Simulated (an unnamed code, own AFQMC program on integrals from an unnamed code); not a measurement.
# AlBCl (doublet): quantum Monte Carlo beside coupled cluster at distance B1–Al2 = 2.962 Å, cc-pVDZ

Aim: compute AlBCl (doublet) with auxiliary-field quantum Monte Carlo on the same integrals as coupled cluster, and set the energies side by side.

Program: unnamed code, Gaussian basis, and an in-house AFQMC program on its integrals; all values are calculated. Level of theory: cc-pVDZ, frozen cores. These are calculated values, not measurements.

The runs, in order: PBE (unrestricted); r2SCAN (unrestricted); PBE0 (unrestricted); B3LYP (unrestricted); wB97M-V (unrestricted); B2PLYP (unrestricted); CCSD(T) on ROHF; CCSDT(Q) on ROHF; Phaseless AFQMC, CISD trial on ROHF; CCSD(T) on UHF; CCSDT(Q) on UHF; Phaseless AFQMC, CISD trial on UHF; Phaseless AFQMC, single-determinant trial on UHF.

5 further runs of the same task are left out: 5 that didn't finish. Runs told in other sessions of the task aren't counted.

### Step 1. The geometry

The geometry derives from a PBE0/def2-TZVP stationary point (not a proven minimum). One bond is set to the value named and the two fragments are kept rigid.

3 atoms, charge 0, spin multiplicity 2.

Atoms are counted from 1 here; the program's logs count them from 0.

Bond lengths: Al2–Cl3 2.113 Å.

### Step 2. PBE (unrestricted)

Input file in.yaml:

```yaml
crystal:
  periodic: [false, false, false]
  atoms:
    - {symbol: B, position_ang: [0.000000, 1.185813, -2.954668]}
    - {symbol: Al, position_ang: [0.000000, -0.626729, -0.611991]}
    - {symbol: Cl, position_ang: [0.000000, 0.115372, 1.366750]}
basis:
  gaussian: {orbitals: cc-pVDZ}
magnetization: {spin_polarized: true, initial_magnetization: 1}
hamiltonian: {xc: {name: PBE}}
output: {orbitals: {seedname: orbitals}}
```

Started as:

```sh
$ dft run in.yaml --threads 1 --pin off --events-out ev --progress --plain --max-ram 1382MiB
```

Output:

```text
Functional definition: PBE
  name "PBE"
  cite "Perdew, Burke & Ernzerhof, Phys. Rev. Lett. 77, 3865 (1996) doi:10.1103/PhysRevLett.77.3865"
  parent pbe
  parameter kappa = 0.804
  parameter beta = 0.06672455060314922
  exchange = pbe_x(kappa = kappa, mu = beta*pi^2/3)
  correlation = pbe_c(beta = beta)
509 factors; integrals over basis functions are off by at most 7.5e-4 eV
mean field evaluation 1: about -19781.5348 eV, gradient 1.1e1 eV
mean field evaluation 2: about -19779.8407 eV, gradient 2.0e1 eV
mean field evaluation 4: about -19782.2360 eV, gradient 1.6e0 eV
mean field evaluation 8: about -19782.2767 eV, gradient 8.8e-2 eV
mean field evaluation 16: about -19782.2769 eV, gradient 1.9e-4 eV
mean field evaluation 32: about -19782.2201 eV, gradient 6.7e-3 eV
mean field evaluation 64: about -19781.9308 eV, gradient 3.2e0 eV
mean field -19782.27689183 eV, -726.9852668657 hartree, gradient 4.2e-6 eV, S^2 0.755309; 9 other end points of the search recorded, 0 dependent functions left out
reference -19782.27692587 eV, -726.9852681169 hartree; 18, 17 occupied and 32, 33 virtual orbitals, 509 factors
Total energy: -19782.27692587 eV, -726.9852681169 hartree
```

It took 4.1 s on 1 thread of Intel Xeon 6975P-C (Granite Rapids), shared host.

From the report: ⟨S²⟩ of the determinant 0.755 (pure doublet: 0.75).

### Step 3. r2SCAN (unrestricted)

Changes to in.yaml since step 2:

```diff
@@ -9,3 +9,2 @@
 magnetization: {spin_polarized: true, initial_magnetization: 1}
-hamiltonian: {xc: {name: PBE}}
-output: {orbitals: {seedname: orbitals}}
+hamiltonian: {xc: {name: r2SCAN}}
```

Launched as before.

Output (excerpt; [...] marks lines left out):

```text
Functional definition: r2SCAN
  name "r2SCAN"
  cite "Furness, Kaplan, Ning, Perdew & Sun, J. Phys. Chem. Lett. 11, 8208 (2020) doi:10.1021/acs.jpclett.0c02405"
  cite "Furness, Kaplan, Ning, Perdew & Sun, J. Phys. Chem. Lett. 11, 9248 (2020) doi:10.1021/acs.jpclett.0c03077"
  parent r2scan
[...]
509 factors; integrals over basis functions are off by at most 7.5e-4 eV
[...]
mean field -19790.11989476 eV, -727.2734919075 hartree, gradient 2.7e-6 eV, S^2 0.765324; 9 other end points of the search recorded, 0 dependent functions left out
reference -19790.11990678 eV, -727.2734923489 hartree; 18, 17 occupied and 32, 33 virtual orbitals, 509 factors
Total energy: -19790.11990678 eV, -727.2734923489 hartree
```

Run time: 14 s. Hardware: 1 thread of Intel Xeon 6975P-C (Granite Rapids), shared host.

From the report: ⟨S²⟩ of the determinant 0.765 (pure doublet: 0.75).

### Step 4. PBE0 (unrestricted)

Changes to in.yaml since step 3:

```diff
@@ -9,2 +9,3 @@
 magnetization: {spin_polarized: true, initial_magnetization: 1}
-hamiltonian: {xc: {name: r2SCAN}}
+hamiltonian: {xc: {name: PBE0}}
+output: {orbitals: {seedname: orbitals}}
```

Same command.

Output (excerpt; [...] marks lines left out):

```text
Functional definition: PBE0
  name "PBE0"
  cite "Adamo & Barone, J. Chem. Phys. 110, 6158 (1999) doi:10.1063/1.478522"
  cite "Perdew, Burke & Ernzerhof, Phys. Rev. Lett. 77, 3865 (1996) doi:10.1103/PhysRevLett.77.3865"
  parent pbe
[...]
509 factors; integrals over basis functions are off by at most 7.5e-4 eV
[...]
mean field -19784.03008525 eV, -727.0496955358 hartree, gradient 3.2e-6 eV, S^2 0.763674; 5 other end points of the search recorded, 0 dependent functions left out
reference -19784.03011062 eV, -727.0496964679 hartree; 18, 17 occupied and 32, 33 virtual orbitals, 509 factors
Total energy: -19784.03011062 eV, -727.0496964679 hartree
```

Wall time 3.6 s (1 thread of Intel Xeon 6975P-C (Granite Rapids), shared host).

From the report: ⟨S²⟩ of the determinant 0.764 (pure doublet: 0.75).

### Step 5. B3LYP (unrestricted)

Changes to in.yaml since step 4:

```diff
@@ -9,3 +9,2 @@
 magnetization: {spin_polarized: true, initial_magnetization: 1}
-hamiltonian: {xc: {name: PBE0}}
-output: {orbitals: {seedname: orbitals}}
+hamiltonian: {xc: {name: B3LYP}}
```

The command is unchanged.

Output (excerpt; [...] marks lines left out):

```text
Functional definition: B3LYP
  name "B3LYP"
  cite "Stephens, Devlin, Chabalowski & Frisch, J. Phys. Chem. 98, 11623 (1994) doi:10.1021/j100096a001"
  cite "Becke, Phys. Rev. A 38, 3098 (1988) doi:10.1103/PhysRevA.38.3098"
  cite "Lee, Yang & Parr, Phys. Rev. B 37, 785 (1988) doi:10.1103/PhysRevB.37.785"
  cite "Vosko, Wilk & Nusair, Can. J. Phys. 58, 1200 (1980) doi:10.1139/p80-159"
[...]
509 factors; integrals over basis functions are off by at most 7.5e-4 eV
[...]
mean field -19793.37952527 eV, -727.3932811192 hartree, gradient 9.2e-6 eV, S^2 0.756943; 5 other end points of the search recorded, 0 dependent functions left out
reference -19793.37974687 eV, -727.3932892628 hartree; 18, 17 occupied and 32, 33 virtual orbitals, 509 factors
Total energy: -19793.37974687 eV, -727.3932892628 hartree
```

Run time: 2.6 s. Hardware: 1 thread of Intel Xeon 6975P-C (Granite Rapids), shared host.

From the report: ⟨S²⟩ of the determinant 0.757 (pure doublet: 0.75).

### Step 6. wB97M-V (unrestricted)

Changes to in.yaml since step 5:

```diff
@@ -9,2 +9,3 @@
 magnetization: {spin_polarized: true, initial_magnetization: 1}
-hamiltonian: {xc: {name: B3LYP}}
+hamiltonian: {xc: {name: wB97M-V}}
+output: {orbitals: {seedname: orbitals}}
```

The command is unchanged.

Output (excerpt; [...] marks lines left out):

```text
Functional definition: wB97M-V
  name "wB97M-V"
  cite "Mardirossian & Head-Gordon, J. Chem. Phys. 144, 214110 (2016) doi:10.1063/1.4952647"
  cite "Becke, J. Chem. Phys. 107, 8554 (1997) doi:10.1063/1.475007"
  cite "Vydrov & Van Voorhis, J. Chem. Phys. 133, 244103 (2010) doi:10.1063/1.3521275"
  # Of w^i u^j: cxij and so on, Table III.
[...]
  gx(w, u) = 1 - cx + cx01*u + cx10*w
  gss(w, u) = css00 + css04*u^4 + css10*w + css20*w^2 + css43*w^4*u^3
  gos(w, u) = cos00 + cos10*w + (cos20 + cos21*u)*w^2 + (cos60 + cos61*u)*w^6
[...]
      + integral(e_c_pw_mod_opposite_spin*gos(b97_w_opposite, b97_u_opposite)) + vv10(b, c)
509 factors; integrals over basis functions are off by at most 7.5e-4 eV
152 factors; integrals over basis functions are off by at most 2.0e-5 eV
[...]
mean field -19791.14886084 eV, -727.3113057134 hartree, gradient 8.2e-6 eV, S^2 0.752323; 3 other end points of the search recorded, 0 dependent functions left out
reference -19791.14889843 eV, -727.3113070948 hartree; 18, 17 occupied and 32, 33 virtual orbitals, 509 factors
Total energy: -19791.14889843 eV, -727.3113070948 hartree
```

It took 10 s on 1 thread of Intel Xeon 6975P-C (Granite Rapids), shared host.

From the report: ⟨S²⟩ of the determinant 0.752 (pure doublet: 0.75).

### Step 7. B2PLYP (unrestricted)

Changes to in.yaml since step 6:

```diff
@@ -9,3 +9,3 @@
 magnetization: {spin_polarized: true, initial_magnetization: 1}
-hamiltonian: {xc: {name: wB97M-V}}
-output: {orbitals: {seedname: orbitals}}
+hamiltonian: {xc: {name: B2PLYP}}
+correlation: {electrons: outside_noble_gas}
```

Same command.

Output (excerpt; [...] marks lines left out):

```text
Functional definition: B2PLYP
  name "B2PLYP"
  cite "Grimme, J. Chem. Phys. 124, 034108 (2006) doi:10.1063/1.2148954"
  cite "Becke, Phys. Rev. A 38, 3098 (1988) doi:10.1103/PhysRevA.38.3098"
  cite "Lee, Yang & Parr, Phys. Rev. B 37, 785 (1988) doi:10.1103/PhysRevB.37.785"
[...]
509 factors; integrals over basis functions are off by at most 7.5e-4 eV
[...]
mean field -19782.29825351 eV, -726.9860518931 hartree, gradient 5.1e-6 eV, S^2 0.770234; 6 other end points of the search recorded, 0 dependent functions left out
11 core orbitals not correlated: weight in the atoms' cores, before any rotation towards them, 1.000 or more for the frozen orbitals, at most 0.000 for the correlated occupied ones
reference -19782.29839369 eV, -726.9860570446 hartree; 7, 6 occupied and 32, 33 virtual orbitals, 509 factors
second order -7.61663845 eV of doubles, -0.00000000 eV of singles
Total energy: -19784.35488607 eV, -727.0616317457 hartree
```

Run time: 6 s. Hardware: 1 thread of Intel Xeon 6975P-C (Granite Rapids), shared host.

From the report: ⟨S²⟩ of the determinant 0.770 (pure doublet: 0.75).

### Step 8. CCSD(T) on ROHF

Changes to in.yaml since step 7:

```diff
@@ -8,4 +8,3 @@
   gaussian: {orbitals: cc-pVDZ}
-magnetization: {spin_polarized: true, initial_magnetization: 1}
-hamiltonian: {xc: {name: B2PLYP}}
-correlation: {electrons: outside_noble_gas}
+magnetization: {spin_polarized: false, initial_magnetization: 1}
+correlation: {method: ccsd_t, electrons: outside_noble_gas, hamiltonian_folder: ham}
```

The command is unchanged.

Output (excerpt; [...] marks lines left out):

```text
Functional definition: HF
  name "HF"
  cite "Fock, Z. Phys. 61, 126 (1930) doi:10.1007/BF01340294"
  parent pbe
[...]
509 factors; integrals over basis functions are off by at most 7.5e-4 eV
[...]
mean field -19755.72964593 eV, -726.0096735733 hartree, gradient 2.3e-6 eV, S^2 0.750000; 14 other end points of the search recorded, 0 dependent functions left out
[...]
determinant -19755.72964593 eV, -726.0096735733 hartree, with singles and doubles -19763.06379420 eV, -726.2791985511 hartree
determinant -19755.68797114 eV, -726.0081420532 hartree, with singles and doubles -19763.03280632 eV, -726.2780597674 hartree
determinant -19755.39569369 eV, -725.9974010548 hartree, with singles and doubles -19762.80246137 eV, -726.2695947466 hartree
determinant -19752.31431805 eV, -725.8841625888 hartree, with singles and doubles -19760.53647536 eV, -726.1863212967 hartree
determinant -19755.72964593 eV, -726.0096735733 hartree, with singles and doubles -19763.06568661 eV, -726.2792680958 hartree
determinant -19755.68797114 eV, -726.0081420532 hartree, with singles and doubles -19763.03357467 eV, -726.2780880038 hartree
determinant -19755.39569369 eV, -725.9974010548 hartree, with singles and doubles -19762.79890732 eV, -726.2694641376 hartree
11 core orbitals not correlated: weight in the atoms' cores, before any rotation towards them, 1.000 or more for the frozen orbitals, at most 0.000 for the correlated occupied ones
reference -19755.72964593 eV, -726.0096735733 hartree; 7, 6 occupied and 32, 33 virtual orbitals, 509 factors
second order -6.05208281 eV of doubles, -0.05799469 eV of singles
cycle   1  -7.33604578 eV  change   -5.1e-6 eV  update   5.1e-6
perturbative correction -0.19159146 eV, -0.0070408565 hartree
Total energy: -19763.25728317 eV, -726.2863091397 hartree
```

Run time: 9.5 s. Hardware: 1 thread of Intel Xeon 6975P-C (Granite Rapids), shared host.

From the report: correlation -7.5276 eV; T1 0.026; largest double amplitude 0.10.

This run also writes the integrals to the folder ham.

### Step 9. CCSDT(Q) on ROHF

Changes to in.yaml since step 8:

```diff
@@ -9,2 +9,2 @@
 magnetization: {spin_polarized: false, initial_magnetization: 1}
-correlation: {method: ccsd_t, electrons: outside_noble_gas, hamiltonian_folder: ham}
+correlation: {method: ccsdt_q, electrons: outside_noble_gas}
```

The command is unchanged.

Output (excerpt; [...] marks lines left out):

```text
Functional definition: HF
  name "HF"
  cite "Fock, Z. Phys. 61, 126 (1930) doi:10.1007/BF01340294"
  parent pbe
[...]
940 factors; integrals over basis functions are off by at most 1.4e-7 eV
[...]
mean field -19755.72969961 eV, -726.0096755462 hartree, gradient 8.9e-6 eV, S^2 0.750000; 14 other end points of the search recorded, 0 dependent functions left out
[...]
determinant -19755.72969961 eV, -726.0096755462 hartree, with singles and doubles -19763.06386994 eV, -726.2792013344 hartree
determinant -19755.68802386 eV, -726.0081439906 hartree, with singles and doubles -19763.03287967 eV, -726.2780624630 hartree
determinant -19755.39574616 eV, -725.9974029834 hartree, with singles and doubles -19762.80253751 eV, -726.2695975449 hartree
determinant -19752.31438907 eV, -725.8841651989 hartree, with singles and doubles -19760.53655870 eV, -726.1863243595 hartree
determinant -19755.72969961 eV, -726.0096755462 hartree, with singles and doubles -19763.06576256 eV, -726.2792708868 hartree
determinant -19755.68802386 eV, -726.0081439906 hartree, with singles and doubles -19763.03364859 eV, -726.2780907202 hartree
determinant -19755.39574616 eV, -725.9974029834 hartree, with singles and doubles -19762.79898187 eV, -726.2694668775 hartree
11 core orbitals not correlated: weight in the atoms' cores, before any rotation towards them, 1.000 or more for the frozen orbitals, at most 0.000 for the correlated occupied ones
reference -19755.72969961 eV, -726.0096755462 hartree; 7, 6 occupied and 32, 33 virtual orbitals, 940 factors
second order -6.05211144 eV of doubles, -0.05799477 eV of singles
cycle   1  -6.89807052 eV  change   -7.9e-1 eV  update   1.0e-1
[...]
cycle  32  -7.56927527 eV  change   -4.2e-7 eV  update   1.5e-6
perturbative correction -0.01514567 eV, -0.0005565932 hartree
Total energy: -19763.31412055 eV, -726.2883978748 hartree
```

Wall time 50 s (1 thread of Intel Xeon 6975P-C (Granite Rapids), shared host); peak memory 0.64 GiB.

From the report: correlation -7.5844 eV; T1 0.028; largest double amplitude 0.12.

### Step 10. Phaseless AFQMC, CISD trial on ROHF

It reads the integrals that the CCSD(T) run on this determinant wrote.

Started as:

```sh
$ afqmc ham --method phaseless --trial cisd --walkers 60 --populations 1 --least-time 40 --time-step 0.005 --steps-per-block 50 --equilibration-blocks 40 --max-blocks 300 --target-error 0.00086 --factor-cut 1e-05 --start spin_pure --seed 2760 --release-times 0.24,0.51,0.99,1.62,2.4 --release-step 0.03 --release-every 4 --taylor-order 6
```

Output:

```text
orbitals 39  electrons 7 6  factors 278 of 509
reference energy -726.00967357 Eh
CCSD correlation -0.26959449 Eh in 21 cycles, weight of the determinant in the CISD state 0.8160
energy of the start -726.279268 Eh
 block  time / (1/Eh)  mean weight  energy / Eh
     1     0.250  0.9988  -726.273029
     2     0.500  1.0000  -726.275966
     3     0.750  0.9988  -726.276494
     4     1.000  1.0006  -726.281521
     5     1.250  1.0017  -726.287189
     6     1.500  0.9986  -726.279894
     7     1.750  1.0007  -726.279451
     8     2.000  1.0003  -726.281875
     9     2.250  1.0010  -726.280401
    10     2.500  0.9989  -726.277756
    11     2.750  0.9998  -726.280812
    16     4.000  0.9998  -726.285133
    21     5.250  0.9997  -726.288835
    26     6.500  1.0005  -726.281152
    31     7.750  1.0002  -726.279855
    36     9.000  0.9982  -726.282716
    41    10.250  0.9991  -726.295787
    46    11.500  0.9993  -726.283119
    51    12.750  0.9997  -726.287386
    56    14.000  1.0013  -726.288467
    61    15.250  0.9989  -726.287879
    66    16.500  0.9966  -726.287231
    71    17.750  0.9998  -726.296431
    76    19.000  0.9985  -726.295320
    81    20.250  0.9989  -726.281164
    86    21.500  1.0013  -726.290656
    91    22.750  0.9981  -726.290969
    96    24.000  0.9997  -726.294466
   101    25.250  0.9991  -726.279295
   106    26.500  1.0004  -726.282641
   111    27.750  0.9999  -726.288944
   116    29.000  0.9994  -726.286034
   121    30.250  1.0023  -726.291960
   126    31.500  1.0011  -726.286842
   131    32.750  1.0006  -726.284461
   136    34.000  1.0002  -726.288483
   141    35.250  1.0007  -726.284121
   146    36.500  1.0049  -726.280134
   151    37.750  0.9990  -726.293371
   156    39.000  0.9980  -726.289704
   161    40.250  1.0015  -726.283813
   166    41.500  1.0018  -726.280843
   171    42.750  0.9990  -726.290391
   176    44.000  0.9982  -726.291885
   181    45.250  1.0014  -726.281092
   186    46.500  0.9999  -726.286218
   191    47.750  0.9991  -726.284723
   196    49.000  0.9999  -726.283606
blocks merged  error / Eh  count
     1  0.000432  160
     2  0.000542  80
     4  0.000646  40
     8  0.000632  20
    16  0.000609  10
released: time / (1/Eh)  energy / Eh  error  mean overlap
  0.24  -726.287774  0.000669  1.0025
  0.51  -726.287512  0.000641  1.0115
  0.99  -726.288461  0.000837  0.9915
  1.62  -726.288792  0.000977  1.0101
  2.40  -726.289179  0.001199  1.0058
energy -726.288396 +/- 0.000646 Eh
```

Hardware: 1 thread of Intel Xeon 6975P-C (Granite Rapids), shared host.

Energy -19763.3141 ± 0.0176 eV. Caveats: constraint bias not in the error.

### Step 11. CCSD(T) on UHF

Changes to in.yaml since step 9:

```diff
@@ -8,3 +8,3 @@
   gaussian: {orbitals: cc-pVDZ}
-magnetization: {spin_polarized: false, initial_magnetization: 1}
-correlation: {method: ccsdt_q, electrons: outside_noble_gas}
+magnetization: {spin_polarized: true, initial_magnetization: 1}
+correlation: {method: ccsd_t, electrons: outside_noble_gas, hamiltonian_folder: ham}
```

Started as:

```sh
$ dft run in.yaml --threads 1 --pin off --events-out ev --progress --plain --max-ram 1382MiB
```

Output (excerpt; [...] marks lines left out):

```text
Functional definition: HF
  name "HF"
  cite "Fock, Z. Phys. 61, 126 (1930) doi:10.1007/BF01340294"
  parent pbe
[...]
509 factors; integrals over basis functions are off by at most 7.5e-4 eV
[...]
mean field -19755.85703426 eV, -726.0143550080 hartree, gradient 4.3e-6 eV, S^2 0.909447; 11 other end points of the search recorded, 0 dependent functions left out
determinant -19755.85703426 eV, -726.0143550080 hartree, with singles and doubles -19763.04785594 eV, -726.2786128307 hartree
determinant -19755.82434862 eV, -726.0131538332 hartree, with singles and doubles -19763.01299668 eV, -726.2773317766 hartree
determinant -19755.60147988 eV, -726.0049635581 hartree, with singles and doubles -19762.79614644 eV, -726.2693626772 hartree
determinant -19752.48222755 eV, -725.8903331490 hartree, with singles and doubles -19759.97293077 eV, -726.1656114151 hartree
determinant -19755.85703426 eV, -726.0143550080 hartree, with singles and doubles -19763.05420712 eV, -726.2788462322 hartree
determinant -19755.82434862 eV, -726.0131538332 hartree, with singles and doubles -19763.02238984 eV, -726.2776769690 hartree
determinant -19755.60147988 eV, -726.0049635581 hartree, with singles and doubles -19762.79957293 eV, -726.2694885984 hartree
11 core orbitals not correlated: weight in the atoms' cores, before any rotation towards them, 1.000 or more for the frozen orbitals, at most 0.000 for the correlated occupied ones
reference -19755.85703426 eV, -726.0143550080 hartree; 7, 6 occupied and 32, 33 virtual orbitals, 509 factors
second order -5.87586973 eV of doubles, -0.00000000 eV of singles
cycle   1  -7.19717951 eV  change   -6.6e-6 eV  update   4.3e-6
cycle   2  -7.19718580 eV  change   -6.3e-6 eV  update   3.3e-6
perturbative correction -0.19203288 eV, -0.0070570784 hartree
Total energy: -19763.24625294 eV, -726.2859037860 hartree
```

Wall time 12 s (1 thread of Intel Xeon 6975P-C (Granite Rapids), shared host).

From the report: ⟨S²⟩ of the determinant 0.909 (pure doublet: 0.75); correlation -7.3892 eV; T1 0.039; largest double amplitude 0.09.

This run also writes the integrals to the folder ham.

### Step 12. CCSDT(Q) on UHF

Changes to in.yaml since step 11:

```diff
@@ -9,2 +9,2 @@
 magnetization: {spin_polarized: true, initial_magnetization: 1}
-correlation: {method: ccsd_t, electrons: outside_noble_gas, hamiltonian_folder: ham}
+correlation: {method: ccsdt_q, electrons: outside_noble_gas}
```

Launched as before.

Output (excerpt; [...] marks lines left out):

```text
Functional definition: HF
  name "HF"
  cite "Fock, Z. Phys. 61, 126 (1930) doi:10.1007/BF01340294"
  parent pbe
[...]
940 factors; integrals over basis functions are off by at most 1.4e-7 eV
[...]
mean field -19755.85708978 eV, -726.0143570485 hartree, gradient 4.0e-6 eV, S^2 0.909452; 11 other end points of the search recorded, 0 dependent functions left out
determinant -19755.85708978 eV, -726.0143570485 hartree, with singles and doubles -19763.04793061 eV, -726.2786155750 hartree
determinant -19755.82440508 eV, -726.0131559078 hartree, with singles and doubles -19763.01306878 eV, -726.2773344263 hartree
determinant -19755.60153570 eV, -726.0049656092 hartree, with singles and doubles -19762.79622041 eV, -726.2693653957 hartree
determinant -19752.48229675 eV, -725.8903356921 hartree, with singles and doubles -19759.97300755 eV, -726.1656142366 hartree
determinant -19755.85708978 eV, -726.0143570485 hartree, with singles and doubles -19763.05428193 eV, -726.2788489816 hartree
determinant -19755.82440508 eV, -726.0131559078 hartree, with singles and doubles -19763.02246359 eV, -726.2776796790 hartree
determinant -19755.60153570 eV, -726.0049656092 hartree, with singles and doubles -19762.79964779 eV, -726.2694913494 hartree
11 core orbitals not correlated: weight in the atoms' cores, before any rotation towards them, 1.000 or more for the frozen orbitals, at most 0.000 for the correlated occupied ones
reference -19755.85708978 eV, -726.0143570485 hartree; 7, 6 occupied and 32, 33 virtual orbitals, 940 factors
second order -5.87589109 eV of doubles, -0.00000000 eV of singles
cycle   1  -6.64034724 eV  change   -7.6e-1 eV  update   1.0e-1
[...]
cycle  40  -7.44015666 eV  change    1.7e-7 eV  update   9.2e-7
perturbative correction -0.01746473 eV, -0.0006418168 hartree
Total energy: -19763.31471117 eV, -726.2884195796 hartree
```

It took 50 s on 1 thread of Intel Xeon 6975P-C (Granite Rapids), shared host; peak memory 0.49 GiB.

From the report: ⟨S²⟩ of the determinant 0.909 (pure doublet: 0.75); correlation -7.4576 eV; T1 0.053; largest double amplitude 0.12.

(Continued in part 2 of 2.)
